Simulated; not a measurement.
Species: C$_{3}$H$_{3}$N, charge 0, singlet. C3H3N (SMILES C=CC#N).
B3LYP-D3(BJ)/def2-TZVP minimum from the program:
```
C
C 1 1.3311
H 2 1.0812 1 120.63
H 2 1.0816 3 117.72 1 -180.00
H 1 1.0836 2 121.31 3 0.00
C 1 1.4256 5 115.74 2 -180.00
N 6 1.1524 5 151.58 1 180.00
```
Charge 0, spin multiplicity 1.

Total energies in hartree. Open shells are spin-unrestricted; no spin-orbit coupling. Cores are frozen in correlated methods. No relativity. For partners of very few electrons the exact lower level stands in for a higher one. The restricted determinant of C3H3N (C=CC#N, singlet) is unstable towards broken spin symmetry in at least one set run.

| species | HF/cc-pVTZ | CCSD(T)/cc-pVTZ | HF/cc-pVQZ | CCSD(T)/cc-pVQZ | CCSD(T)/cc-pVDZ | CCSDT(Q)/cc-pVDZ |
|---|---|---|---|---|---|---|
| 1: C3H3N (SMILES C=CC#N) | -169.82637 | -170.53291 | -169.83740 | -170.58084 | -170.37013 | -170.37296 |
| 2: C (triplet) | -37.69157 | -37.78076 | -37.69331 | -37.78654 | -37.76038 | -37.76071 |
| 3: H (doublet) | -0.49981 | -0.49981 | -0.49995 | -0.49995 | -0.49928 | -0.49928 |
| 4: N (quartet) | -54.40069 | -54.51471 | -54.40372 | -54.52482 | -54.47850 | -54.47866 |

Task: Work out the enthalpy of formation at 298 K (by atomisation, with harmonic B3LYP-D3(BJ) thermal terms and the atoms' measured values of the G2/97 table; no spin-orbit terms) in kcal/mol: take Hartree-Fock from cc-pVQZ, extrapolate the CCSD(T) correlation energy as X^-3 (X = 3, 4), and add CCSDT(Q) - CCSD(T) in cc-pVDZ. The further terms named in the bracket sum to +1.28693 hartree. 1 hartree = 627.51 kcal/mol.

Result: 
Species 1: correlation (64·(-0.74344) - 27·(-0.70654))/37 = -0.77037; step -0.00283; E1 = -169.83740 + (-0.77037) + (-0.00283) = -170.61060
Species 2: correlation (64·(-0.09323) - 27·(-0.08919))/37 = -0.09618; step -0.00033; E2 = -37.69331 + (-0.09618) + (-0.00033) = -37.78982
Species 3: correlation (64·(0.00000) - 27·(0.00000))/37 = 0.00000; step +0.00000; E3 = -0.49995 + (0.00000) + (+0.00000) = -0.49995
Species 4: correlation (64·(-0.12110) - 27·(-0.11402))/37 = -0.12627; step -0.00016; E4 = -54.40372 + (-0.12627) + (-0.00016) = -54.53015
+1·E1 -3·E2 -3·E3 -1·E4 +1.28693 = 0.07579 hartree = 47.6 kcal/mol. Measured: 43.2 kcal/mol, 180.7 kJ/mol (G2/97 table in ASE (Curtiss et al.)); atomic spin-orbit terms, which the calculations lack, would raise the computed values. The composite differs from it by +4.4 kcal/mol; core, relativistic and spin-orbit terms are not in it. Core correlation strengthens the bonds and would lower the computed value. Part of the gap may also come from a fault of the table, which was not checked at its source.
